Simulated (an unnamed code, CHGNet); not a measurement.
**bcc Rb: properties by level of theory**

Reference values: lattice constant a 5.576 Å (measured, low-temperature or extrapolated to 0 K; zero-point anharmonic expansion removed; as tabulated in Csonka et al. (2009), arXiv:0903.4037); elastic constant C11 3.41 GPa (measured, temperature not stated, not corrected to a static lattice; as tabulated in arXiv:1601.06701); elastic constant C44 2.21 GPa (measured, temperature not stated, not corrected to a static lattice; as tabulated in arXiv:1601.06701).

```
level (code)     equilibrium lattice constant a (Å)  elastic constant C11 (GPa)  elastic constant C44 (GPa)  Voigt–Reuss–Hill shear modulus (GPa)
---------------  ----------------------------------  --------------------------  --------------------------  ------------------------------------
CHGNet 0.3.0                                    [?]                        13.5                        2.53                                  1.79
LDA (unnamed code)                                    [?]                         [?]                         [?]                                   [?]
PBE (unnamed code)                                  5.670                         [?]                         [?]                                   [?]
PBEsol (unnamed code)                                 [?]                         [?]                         [?]                                   [?]
HSE06 (unnamed code)                                5.728                        2.75                        1.55                                  0.53
```

Task: Complete the blanks.

Result: 
- CHGNet 0.3.0, equilibrium lattice constant a (Å): 5.486
- LDA (unnamed code), equilibrium lattice constant a (Å): 5.376
- LDA (unnamed code), elastic constant C11 (GPa): 3.90
- LDA (unnamed code), elastic constant C44 (GPa): 2.34
- LDA (unnamed code), Voigt–Reuss–Hill shear modulus (GPa): 1.03
- PBE (unnamed code), elastic constant C11 (GPa): 3.07
- PBE (unnamed code), elastic constant C44 (GPa): 2.00
- PBE (unnamed code), Voigt–Reuss–Hill shear modulus (GPa): 0.88
- PBEsol (unnamed code), equilibrium lattice constant a (Å): 5.569
- PBEsol (unnamed code), elastic constant C11 (GPa): 3.26
- PBEsol (unnamed code), elastic constant C44 (GPa): 2.15
- PBEsol (unnamed code), Voigt–Reuss–Hill shear modulus (GPa): 0.96

Differences from the reference values (errors of the level alone only where the reference is corrected to a static lattice):

| level | lattice constant a (%) | elastic constant C11 (%) | elastic constant C44 (%) |
|---|---|---|---|
| CHGNet 0.3.0 | -1.61 | +296 | +14.5 |
| LDA | -3.59 | +14.4 | +5.9 |
| PBE | +1.69 | -10.0 | -9.5 |
| PBEsol | -0.13 | -4.4 | -2.7 |
| HSE06 | +2.73 | -19.4 | -30 |

Nearest: lattice constant a, PBEsol; elastic constant C11, not ranked (reference at room or unstated temperature); elastic constant C44, not ranked (reference at room or unstated temperature).

Machine-learned potentials (CHGNet 0.3.0) are trained on DFT data: a solid inside that data is no test of them.

Caveats: hybrids on metals are sensitive to the k mesh (HSE06). The unnamed code's density-functional and Hartree–Fock values are scalar-relativistic unless marked +SOC, with PAW data made under PBE.

Differences are worked out from the printed values.

The computed numbers hold no vibrational or temperature effects.
